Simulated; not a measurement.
# B₂H (doublet): one geometry, many settings at distance B1–B2 = 2.488 Å

What do other methods and options give for B₂H (doublet) at this geometry, and how long do they take?

Method: the settings change from run to run; program: unnamed code, Gaussian basis.

13 further runs of the same task are left out: 10 that didn't finish, 3 set aside as unsound or not needed.

**1. The geometry**

The geometry derives from a PBE0/def2-TZVP stationary point (not a proven minimum). One bond is set to the value named and the two fragments are kept rigid.

3 atoms, charge 0, spin multiplicity 2.

Atoms are counted from 1 here; the program's logs count them from 0.

Bond lengths: B1–H3 1.177 Å.

**2. CASCI(3,3)/6-31G**

in.yaml

```yaml
crystal:
  periodic: [false, false, false]
  atoms:
    - {symbol: B, position_ang: [0.000000, 0.000000, 0.436852]}
    - {symbol: B, position_ang: [0.000000, 0.000000, -2.051148]}
    - {symbol: H, position_ang: [0.000000, 0.000000, 1.614296]}
basis:
  gaussian: {orbitals: 6-31G}
magnetization: {spin_polarized: false, initial_magnetization: 1}
correlation: {active_space: {window: {electrons: 3, orbitals: 3}, fixed_orbitals: true}}
```

On the command line:

```
$ dft run in.yaml --threads 1 --pin off --events-out ev --progress --plain --max-ram 2393MiB
```

The log of the run:

```text
Functional definition: HF
  name "HF"
  cite "Fock, Z. Phys. 61, 126 (1930) doi:10.1007/BF01340294"
  parent pbe
  exchange = exact_x
  correlation = 0
284 factors; integrals over basis functions are off by at most 2.5e-4 eV
mean field evaluation 1: about -1349.8379 eV, gradient 8.8e0 eV
mean field evaluation 2: about -1349.8371 eV, gradient 8.8e0 eV
mean field evaluation 4: about -1350.4994 eV, gradient 1.5e0 eV
mean field evaluation 8: about -1350.5221 eV, gradient 2.3e-1 eV
mean field evaluation 16: about -1350.6775 eV, gradient 4.5e-4 eV
mean field evaluation 32: about -1347.3259 eV, gradient 4.7e0 eV
mean field evaluation 64: about -1349.1653 eV, gradient 3.2e0 eV
mean field evaluation 96: about -1350.5648 eV, gradient 2.2e0 eV
mean field evaluation 128: about -1350.6130 eV, gradient 2.0e-1 eV
mean field -1350.67752599 eV, -49.6364835579 hartree, gradient 1.7e-6 eV, S^2 0.750000; 12 other end points of the search recorded, 0 dependent functions left out
reference -1350.67752599 eV, -49.6364835579 hartree; 6, 5 occupied and 14, 15 virtual orbitals, 284 factors
state -1350.74315406 eV, -49.6388953451 hartree
Total energy: -1350.74315406 eV, -49.6388953451 hartree
```

Run time: 0.24 s. Hardware: 1 thread of Arm Neoverse V1, shared host.

From the report: 2 determinants; active occupations 1.98, 1.00, 0.02.

**3. CASSCF(1,10)/6-31G**

in.yaml, as its differences from that of step 2:

```diff
@@ -9,2 +9,3 @@
 magnetization: {spin_polarized: false, initial_magnetization: 1}
-correlation: {active_space: {window: {electrons: 3, orbitals: 3}, fixed_orbitals: true}}
+correlation: {active_space: {window: {electrons: 1, orbitals: 10}}}
+accuracy: high
```

Same command.

The log of the run:

```text
Functional definition: HF
  name "HF"
  cite "Fock, Z. Phys. 61, 126 (1930) doi:10.1007/BF01340294"
  parent pbe
  exchange = exact_x
  correlation = 0
458 factors; integrals over basis functions are off by at most 3.4e-9 eV
mean field evaluation 1: about -1349.8379 eV, gradient 8.8e0 eV
mean field evaluation 2: about -1349.8371 eV, gradient 8.8e0 eV
mean field evaluation 4: about -1350.4994 eV, gradient 1.5e0 eV
mean field evaluation 8: about -1350.5221 eV, gradient 2.3e-1 eV
mean field evaluation 16: about -1350.6775 eV, gradient 4.5e-4 eV
mean field evaluation 32: about -1344.9634 eV, gradient 1.5e-8 eV
mean field evaluation 64: about -1347.6688 eV, gradient 1.1e-1 eV
mean field evaluation 96: about -1350.4845 eV, gradient 3.3e0 eV
mean field evaluation 128: about -1350.5187 eV, gradient 1.5e-4 eV
mean field -1350.67752866 eV, -49.6364836563 hartree, gradient 2.0e-8 eV, S^2 0.750000; 12 other end points of the search recorded, 0 dependent functions left out
reference -1350.67752866 eV, -49.6364836563 hartree; 6, 5 occupied and 14, 15 virtual orbitals, 458 factors
state -1350.67752866 eV, -49.6364836563 hartree
Total energy: -1350.67752866 eV, -49.6364836563 hartree
```

Wall time 2 s (1 thread of Arm Neoverse V1, shared host).

From the report: 10 determinants; active occupations 1.00, 0.00, 0.00, 0.00, 0.00, 0.00, 0.00, 0.00, 0.00, 0.00. 

**4. MRCISD+Q(3,3)/6-31G**

in.yaml, as its differences from that of step 3:

```diff
@@ -9,3 +9,3 @@
 magnetization: {spin_polarized: false, initial_magnetization: 1}
-correlation: {active_space: {window: {electrons: 1, orbitals: 10}}}
-accuracy: high
+correlation: {method: fic_mrcisd_q, electrons: all, active_space: {window: {electrons: 3, orbitals: 3}, states: [{multiplicity: 2, weights: [1, 0.5, 1]}]}}
+scf: {lower_state_search: light}
```

Same command.

The log of the run, shortened:

```text
Functional definition: HF
  name "HF"
  cite "Fock, Z. Phys. 61, 126 (1930) doi:10.1007/BF01340294"
  parent pbe
[...]
438 factors; integrals over basis functions are off by at most 1.1e-7 eV
[...]
mean field -1350.67752867 eV, -49.6364836565 hartree, gradient 1.7e-6 eV, S^2 0.750000; 12 other end points of the search recorded, 0 dependent functions left out
reference -1350.67752867 eV, -49.6364836565 hartree; 6, 5 occupied and 14, 15 virtual orbitals, 438 factors
state -1350.64446619 eV, -49.6352686328 hartree
state -1349.66915445 eV, -49.5994265874 hartree
state -1349.41390434 eV, -49.5900463191 hartree
contracted CI cycle   1: correlation 0.00000000 eV, 0.0000000000 hartree, residual 1.06e1 eV
contracted CI cycle   2: correlation -2.59312271 eV, -0.0952955018 hartree, residual 3.01e0 eV
contracted CI cycle   3: correlation -2.87985051 eV, -0.1058325541 hartree, residual 1.31e0 eV
[...]
contracted CI cycle  10: correlation -2.83084978 eV, -0.1040318106 hartree, residual 2.56e-2 eV
contracted CI cycle  11: correlation -2.83087879 eV, -0.1040328769 hartree, residual 1.55e-2 eV
contracted CI cycle  12: correlation -2.83088652 eV, -0.1040331609 hartree, residual 6.42e-3 eV
contracted CI cycle  13: correlation -2.83088777 eV, -0.1040332066 hartree, residual 2.90e-3 eV
contracted CI cycle  14: correlation -2.83088815 eV, -0.1040332206 hartree, residual 1.95e-3 eV
contracted CI cycle  15: correlation -2.83088827 eV, -0.1040332249 hartree, residual 9.59e-4 eV
contracted CI cycle  16: correlation -2.83088829 eV, -0.1040332257 hartree, residual 3.66e-4 eV
state -1349.41390434 eV, -49.5900463191 hartree; corrected -1352.63723663 eV, -49.7085015958 hartree
an earlier search ended where averaged states of different weights were degenerate, so these states were given the mean of their weights and the orbitals were optimised with it; in the result, neighbours among these states lie up to 2.6e-1 eV apart
Total energy: -1353.88424743 eV, -49.7543283974 hartree
```

Run time: 0.96 s. Hardware: 1 thread of Arm Neoverse V1, shared host.

From the report: 2 determinants; active occupations (of the averaged states) 1.67, 0.70, 0.62.

**5. NEVPT2(1,4)/def2-mTZVP**

in.yaml

```yaml
crystal:
  periodic: [false, false, false]
  atoms:
    - {symbol: B, position_ang: [0.000000, 0.000000, 0.436852]}
    - {symbol: B, position_ang: [0.000000, 0.000000, -2.051148]}
    - {symbol: H, position_ang: [0.000000, 0.000000, 1.614296]}
basis:
  gaussian: {orbitals: def2-mTZVP}
magnetization: {spin_polarized: false, initial_magnetization: 1}
correlation: {method: sc_nevpt2, electrons: valence, active_space: {window: {electrons: 1, orbitals: 4}, states: [{multiplicity: 2, weights: [1, 0.5, 1, 1]}], root: 2}}
accuracy: high
output: {forces: true}
```

The command is unchanged.

The log of the run, shortened:

```text
Functional definition: HF
  name "HF"
  cite "Fock, Z. Phys. 61, 126 (1930) doi:10.1007/BF01340294"
  parent pbe
[...]
751 factors; integrals over basis functions are off by at most 6.0e-9 eV
[...]
mean field -1351.40603702 eV, -49.6632558446 hartree, gradient 4.2e-8 eV, S^2 0.750000; 8 other end points of the search recorded, 0 dependent functions left out
reference -1351.40603702 eV, -49.6632558446 hartree; 6, 5 occupied and 35, 36 virtual orbitals, 751 factors
state -1351.26491964 eV, -49.6580698765 hartree
state -1351.26482537 eV, -49.6580664122 hartree
state -1349.42550382 eV, -49.5904725919 hartree
state -1349.42545727 eV, -49.5904708813 hartree
state -1351.26491964 eV, -49.6580698765 hartree; corrected -1354.45994252 eV, -49.7754848018 hartree
state -1351.26482537 eV, -49.6580664122 hartree; corrected -1354.45996222 eV, -49.7754855258 hartree
state -1349.42550382 eV, -49.5904725919 hartree; corrected -1352.92629516 eV, -49.7191243008 hartree
state -1349.42545727 eV, -49.5904708813 hartree; corrected -1352.92631809 eV, -49.7191251435 hartree
[...]
Total energy: -1352.92629516 eV, -49.7191243008 hartree
Atom 0 at     0.000000     0.000000     0.436852 Å, force     0.000000     0.000000    -0.754460 eV/Å
Atom 1 at     0.000000     0.000000    -2.051148 Å, force    -0.000000    -0.000000     0.319344 eV/Å
Atom 2 at     0.000000     0.000000     1.614296 Å, force    -0.000000    -0.000000     0.435116 eV/Å
Dipole moment:     0.000000    -0.000000     0.413500 e Å
```

Wall time 2 s (1 thread of Arm Neoverse V1, shared host).

From the report: 4 determinants; active occupations (of the averaged states) 0.29, 0.29, 0.29, 0.14.

**6. CCSD/6-31G**

in.yaml

```yaml
crystal:
  periodic: [false, false, false]
  atoms:
    - {symbol: B, position_ang: [0.000000, 0.000000, 0.436852]}
    - {symbol: B, position_ang: [0.000000, 0.000000, -2.051148]}
    - {symbol: H, position_ang: [0.000000, 0.000000, 1.614296]}
basis:
  gaussian: {orbitals: 6-31G}
magnetization: {spin_polarized: false, initial_magnetization: 1}
hamiltonian: {xc: {name: r2SCAN}}
correlation: {method: ccsd, electrons: outside_noble_gas}
accuracy: high
```

Same command.

The log of the run, shortened:

```text
Functional definition: r2SCAN
  name "r2SCAN"
  cite "Furness, Kaplan, Ning, Perdew & Sun, J. Phys. Chem. Lett. 11, 8208 (2020) doi:10.1021/acs.jpclett.0c02405"
  cite "Furness, Kaplan, Ning, Perdew & Sun, J. Phys. Chem. Lett. 11, 9248 (2020) doi:10.1021/acs.jpclett.0c03077"
  parent r2scan
[...]
458 factors; integrals over basis functions are off by at most 3.4e-9 eV
[...]
mean field -1358.65538588 eV, -49.9296645013 hartree, gradient 4.0e-8 eV, S^2 0.750000; 7 other end points of the search recorded, 0 dependent functions left out
[...]
2 core orbitals not correlated: weight in the atoms' cores, before any rotation towards them, 1.000 or more for the frozen orbitals, at most 0.000 for the correlated occupied ones
reference -1350.26477977 eV, -49.6213154141 hartree; 4, 3 occupied and 14, 15 virtual orbitals, 458 factors
second order -2.60844480 eV of doubles, -0.18923403 eV of singles
cycle   1  -3.06692604 eV  change   -6.5e-1 eV  update   9.1e-2
[...]
cycle  34  -3.62784430 eV  change  -4.3e-10 eV  update  2.1e-10
WARN: the results are in doubt because among natural orbitals full CI differs from the method by -0.216 eV
Total energy: -1353.89262407 eV, -49.7546362330 hartree
In doubt: among natural orbitals full CI differs from the method by -0.216 eV
```

Wall time 8 s (1 thread of Arm Neoverse V1, shared host).

From the report: correlation -3.6278 eV; T1 0.030; largest double amplitude 0.14. The orbitals are Kohn-Sham ones, so correlation energy and T1 don't compare with those on Hartree-Fock orbitals. The program marks this result as in doubt; its last lines say why.

**7. MP2 on UHF/6-31G**

in.yaml

```yaml
crystal:
  periodic: [false, false, false]
  atoms:
    - {symbol: B, position_ang: [0.000000, 0.000000, 0.436852]}
    - {symbol: B, position_ang: [0.000000, 0.000000, -2.051148]}
    - {symbol: H, position_ang: [0.000000, 0.000000, 1.614296]}
basis:
  gaussian: {orbitals: 6-31G}
magnetization: {spin_polarized: true, initial_magnetization: 1}
correlation: {method: mp2, electrons: all}
scf: {lower_state_search: full}
```

Launched as before.

The log of the run, shortened:

```text
Functional definition: HF
  name "HF"
  cite "Fock, Z. Phys. 61, 126 (1930) doi:10.1007/BF01340294"
  parent pbe
[...]
284 factors; integrals over basis functions are off by at most 2.5e-4 eV
[...]
mean field -1350.96485192 eV, -49.6470425912 hartree, gradient 2.6e-6 eV, S^2 1.247288; 30 other end points of the search recorded, 0 dependent functions left out
reference -1350.96485192 eV, -49.6470425912 hartree; 6, 5 occupied and 14, 15 virtual orbitals, 284 factors
second order -1.67837548 eV of doubles, -0.00000000 eV of singles
Total energy: -1352.64322740 eV, -49.7087217525 hartree
```

Wall time 0.6 s (1 thread of Arm Neoverse V1, shared host).

From the report: ⟨S²⟩ of the determinant 1.247 (pure doublet: 0.75).

**8. MP2 on UHF/6-31++G****

in.yaml, as its differences from that of step 7:

```diff
@@ -7,5 +7,5 @@
 basis:
-  gaussian: {orbitals: 6-31G}
+  gaussian: {orbitals: "6-31++G**"}
 magnetization: {spin_polarized: true, initial_magnetization: 1}
-correlation: {method: mp2, electrons: all}
-scf: {lower_state_search: full}
+correlation: {method: mp2, electrons: outside_noble_gas}
+output: {forces: true}
```

The command is unchanged.

The log of the run, shortened:

```text
Functional definition: HF
  name "HF"
  cite "Fock, Z. Phys. 61, 126 (1930) doi:10.1007/BF01340294"
  parent pbe
[...]
385 factors; integrals over basis functions are off by at most 1.4e-3 eV
[...]
mean field -1351.40163031 eV, -49.6630939010 hartree, gradient 3.9e-6 eV, S^2 1.263518; 17 other end points of the search recorded, 0 dependent functions left out
2 core orbitals not correlated: weight in the atoms' cores, before any rotation towards them, 1.000 or more for the frozen orbitals, at most 0.000 for the correlated occupied ones
reference -1351.40163031 eV, -49.6630939010 hartree; 4, 3 occupied and 38, 39 virtual orbitals, 385 factors
second order -2.58520988 eV of doubles, -0.00000000 eV of singles
[...]
WARN: the results are in doubt because the forces break the atoms' symmetry
Total energy: -1353.98684019 eV, -49.7580986118 hartree
Atom 0 at     0.000000     0.000000     0.436852 Å, force    -0.000000     0.035948    -3.375471 eV/Å
Atom 1 at     0.000000     0.000000    -2.051148 Å, force     0.000000    -0.011547     3.110500 eV/Å
Atom 2 at     0.000000     0.000000     1.614296 Å, force     0.000000    -0.024401     0.264971 eV/Å
Dipole moment:     0.000000     0.012786    -0.162905 e Å
In doubt: the forces break the atoms' symmetry
```

It took 1.1 s on 1 thread of Arm Neoverse V1, shared host.

From the report: ⟨S²⟩ of the determinant 1.264 (pure doublet: 0.75). The determinant is far from a pure spin state, so its energy mixes those of several spin states (harmless only where they are near-degenerate, as at dissociation). Mind the lines of doubt at the end of the log.

**9. NEVPT2(9,7)/6-31G**

in.yaml

```yaml
crystal:
  periodic: [false, false, false]
  atoms:
    - {symbol: B, position_ang: [0.000000, 0.000000, 0.436852]}
    - {symbol: B, position_ang: [0.000000, 0.000000, -2.051148]}
    - {symbol: H, position_ang: [0.000000, 0.000000, 1.614296]}
basis:
  gaussian: {orbitals: 6-31G, point_charges: [{charge: -0.50, position_ang: [4.977, -0.368, -0.700]}]}
magnetization: {spin_polarized: false, initial_magnetization: 1}
hamiltonian: {pseudopotentials: {relativity: scalar}}
correlation: {method: sc_nevpt2, electrons: all, active_space: {window: {electrons: 9, orbitals: 7}, states: [{multiplicity: 2, weights: [1, 1, 0.5]}, {multiplicity: 4, weights: [1]}], root: 0}}
accuracy: high
```

Same command.

The log of the run, shortened:

```text
Functional definition: HF
  name "HF"
  cite "Fock, Z. Phys. 61, 126 (1930) doi:10.1007/BF01340294"
  parent pbe
[...]
458 factors; integrals over basis functions are off by at most 2.9e-9 eV
[...]
mean field -1351.07664586 eV, -49.6511509427 hartree, gradient 5.8e-8 eV, S^2 0.750000; 12 other end points of the search recorded, 0 dependent functions left out
reference -1351.07664586 eV, -49.6511509427 hartree; 6, 5 occupied and 14, 15 virtual orbitals, 458 factors
state -1352.38233147 eV, -49.6991340039 hartree
state -1351.74215571 eV, -49.6756079784 hartree
state -1351.11833223 eV, -49.6526828887 hartree
state -1352.38233147 eV, -49.6991340039 hartree; corrected -1353.35660233 eV, -49.7349377975 hartree
state -1351.74215571 eV, -49.6756079784 hartree; corrected -1352.74583425 eV, -49.7124924848 hartree
state -1351.11833223 eV, -49.6526828887 hartree; corrected -1351.96054821 eV, -49.6836337550 hartree
state -1351.52090877 eV, -49.6674773034 hartree
[...]
state -1351.90074033 eV, -49.6814358558 hartree
state -1350.91706453 eV, -49.6452864371 hartree
state -1351.91509493 eV, -49.6819633777 hartree; corrected -1352.96390524 eV, -49.7205064456 hartree
state -1351.90074033 eV, -49.6814358558 hartree; corrected -1352.85234618 eV, -49.7164067259 hartree
state -1350.91706453 eV, -49.6452864371 hartree; corrected -1351.88720395 eV, -49.6809384031 hartree
state -1351.27607239 eV, -49.6584797327 hartree
state -1351.27607239 eV, -49.6584797327 hartree; corrected -1352.23339378 eV, -49.6936606447 hartree
state -1352.38233147 eV, -49.6991340039 hartree; corrected -1353.35660233 eV, -49.7349377975 hartree
state -1351.74215571 eV, -49.6756079784 hartree; corrected -1352.74583425 eV, -49.7124924848 hartree
state -1351.11833223 eV, -49.6526828887 hartree; corrected -1351.96054821 eV, -49.6836337550 hartree
state -1351.52090877 eV, -49.6674773034 hartree; corrected -1352.36560642 eV, -49.6985193696 hartree
WARN: 1 active orbitals are nearly empty or full. The corrections depend on them more than the energy does, and are more stable in an active space without them
Total energy: -1353.35660233 eV, -49.7349377975 hartree
Relativity: scalar
```

Wall time 8 s (1 thread of Arm Neoverse V1, shared host).

From the report: 735 determinants; active occupations (of the averaged states) 2.00, 2.00, 1.93, 1.47, 0.75, 0.72, 0.13. The report marks this result as in doubt.

**10. CCSDT(Q)/B/def2-mTZVP**

in.yaml

```yaml
crystal:
  periodic: [false, false, false]
  atoms:
    - {symbol: B, position_ang: [0.000000, 0.000000, 0.436852]}
    - {symbol: B, position_ang: [0.000000, 0.000000, -2.051148]}
    - {symbol: H, position_ang: [0.000000, 0.000000, 1.614296]}
basis:
  gaussian: {orbitals: def2-mTZVP}
magnetization: {spin_polarized: false, initial_magnetization: 1}
hamiltonian: {xc: {name: PBE}, pseudopotentials: {relativity: none}}
correlation: {method: ccsdt_q_b, electrons: outside_noble_gas}
scf: {lower_state_search: off}
```

Launched as before.

The log of the run, shortened:

```text
Functional definition: PBE
  name "PBE"
  cite "Perdew, Burke & Ernzerhof, Phys. Rev. Lett. 77, 3865 (1996) doi:10.1103/PhysRevLett.77.3865"
  parent pbe
[...]
669 factors; integrals over basis functions are off by at most 2.0e-7 eV
[...]
mean field -1358.01312381 eV, -49.9060618057 hartree, gradient 2.4e-6 eV, S^2 0.750000; 0 other end points of the search recorded, 0 dependent functions left out
2 core orbitals not correlated: weight in the atoms' cores, before any rotation towards them, 1.000 or more for the frozen orbitals, at most 0.000 for the correlated occupied ones
reference -1350.79204671 eV, -49.6406921169 hartree; 4, 3 occupied and 35, 36 virtual orbitals, 669 factors
second order -3.56012363 eV of doubles, -0.33465396 eV of singles
cycle   1  -4.10085401 eV  change   -5.4e-1 eV  update   1.0e-1
[...]
cycle  26  -4.91992071 eV  change    2.3e-8 eV  update   2.2e-7
perturbative correction -0.02155065 eV, -0.0007919717 hartree
WARN: these amplitudes may be one of several solutions (largest doubles amplitude 0.14, level shift 1.83 eV)
Total energy: -1355.73351807 eV, -49.8222878400 hartree
Checks for a lower state left out: stability, starts, cluster_reference, orbital_swaps, neighbouring_geometries, increment
```

Wall time 26 s (1 thread of Arm Neoverse V1, shared host); peak memory 0.28 GiB.

From the report: correlation -4.9415 eV; T1 0.023; largest double amplitude 0.14. The orbitals are Kohn-Sham ones, so correlation energy and T1 don't compare with those on Hartree-Fock orbitals. The report flags that the cluster equations may have other roots.

**11. The runs in one table**

Where basis and cores are those of an earlier FCI/6-31G run (-1354.2116 eV), and the state is the same kind, the miss against it is given. † marks a result that the program doubts.

```
                                                                                 level         correlated  functions  energy (eV)  from FCI (meV)    time
                                                                      CASCI(3,3)/6-31G                            20   -1350.7432          3468.4  0.24 s
                                                                    CASSCF(1,10)/6-31G                            20   -1350.6775          3534.0     2 s
                                          MRCISD+Q(3,3)/6-31G (mean of several states)                all         20   -1353.8842                  0.96 s
                                 NEVPT2(1,4)/def2-mTZVP (excited root 2 of an average)            valence         41   -1352.9263                     2 s
                                                     CCSD/6-31G (on r2SCAN orbitals) †  outside noble gas         20   -1353.8926           318.9     8 s
                                                                      MP2 on UHF/6-31G                all         20   -1352.6432                   0.6 s
                                                                MP2 on UHF/6-31++G** †  outside noble gas         44   -1353.9868                   1.1 s
NEVPT2(9,7)/6-31G (lowest root of an average, beside a point charge, relativity set) †                all         20   -1353.3566                     8 s
                                             CCSDT(Q)/B/def2-mTZVP (on PBE orbitals) †  outside noble gas         41   -1355.7335                    26 s
```

**12. Outcome**

```
quantity                                            value
    runs                                                9
quickest                         CASCI(3,3)/6-31G, 0.24 s
 slowest  CCSDT(Q)/B/def2-mTZVP (on PBE orbitals) †, 26 s
```

**Reading.** Total energies in different bases, with other cores or another treatment of relativity can't be set against each other. CCSDT(Q)/B/def2-mTZVP (on PBE orbitals) † took 106 times as long as CASCI(3,3)/6-31G; the jobs differ in more than the method. Hartree-Fock, CASSCF and CASCI lack dynamic correlation by design. Cores frozen from Kohn-Sham orbitals shift the total energy.
